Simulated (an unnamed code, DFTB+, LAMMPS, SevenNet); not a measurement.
Ladder of methods for the equilibrium lattice constant a of fcc Au

Reference value: 4.062 Å (measured, static lattice: zero-point anharmonic expansion removed; as tabulated in Mejia-Rodriguez and Trickey (2018), arXiv:1807.09216).

```
level (code)                    value (Å)  error (%)
------------------------------  ---------  ---------
Lennard-Jones uff-vdw (LAMMPS)      4.526      +11.4
GFN1-xTB as cut by DFTB+            4.246      +4.53
SevenNet-l3i5                       4.170      +2.66
LDA (unnamed code)                        4.047      -0.37
PBE (unnamed code)                        4.158      +2.36
r²SCAN (unnamed code)                     4.125      +1.55
Hartree–Fock (unnamed code)               4.332      +6.65
```

Leaving aside Lennard-Jones uff-vdw (doubt noted below): Closest of the ranked levels: LDA (-0.37 %). Among them Hartree–Fock (+6.65 %) misses by most. Of the ranked levels only LDA lands within 0.5 %.

Density-functional levels without +SOC have no spin–orbit coupling. Lennard-Jones uff-vdw: the cell moved over 20 % in volume from its start. Lennard-Jones uff-vdw: this is a force field's van der Waals term alone, without bonds or charges. GFN1-xTB as cut by DFTB+: the method was fitted mainly to molecules. GFN1-xTB as cut by DFTB+: codes differ in how they cut the long-range tail of xTB's charge interaction in a crystal, so the value belongs to this code. Hartree–Fock: the cell was held fcc and comes out over a tenth too large in volume, as the method leaves out electron correlation, which adds much to the binding of gold. Cutoffs and k meshes differ between the levels. The unnamed code's density-functional and Hartree–Fock values are scalar-relativistic unless marked +SOC, with PAW data made under PBE.

Machine-learned potentials (SevenNet-l3i5) are trained on DFT data: a solid inside that data is no test of them.

Differences are worked out from the printed values.

The unnamed code is an electronic-structure program.
